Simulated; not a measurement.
With plane-wave PAW LDA, NiSb in the NiAs type structure (P6_3/mmc) relaxes to a = 3.878 Å, c = 5.032 Å. Against the elements it lies at -0.32 eV/atom, with no fitted shifts.

Electronic character: metallic (no gap).

The bulk modulus is 141 GPa. The relaxed-ion elastic constants in GPa are C11 = 212, C12 = 112, C13 = 98.2, C33 = 219, C44 = 74.3. The elastic constants imply a Debye temperature near 339 K. The highest mode at Γ lies at 271 cm⁻¹.

Measured, for comparison: ΔH_f (eV/atom) -0.34 [room temperature; 298 K; sources disagree; as given in Yubo Zhang, Daniil A. Kitchaev, Julia Yang et al., npj Computational Materials (2018), doi:10.1038/s41524-018-0065-z] against -0.32. The calculation is for a static lattice.

The cell was relaxed with LDA under the symmetry of its start; of distortions, only those at the zone centre were tested. No spin polarisation was allowed. As this level gives no gap, shear constants depend on the k-mesh and smearing (Fermi–Dirac, 0.1 eV here). As this level gives no gap, phonon frequencies hold no LO–TO term and depend on the k-mesh and smearing (Fermi–Dirac, 0.1 eV here). On the denser mesh and wider smearing of the elastic run this cell carries a stress of 0.3 GPa. The references are the lowest solids computed at this level, not always the standard phases. Spin–orbit coupling is left out wherever it is not named.

Potentials: the later of the program's two PAW sets.
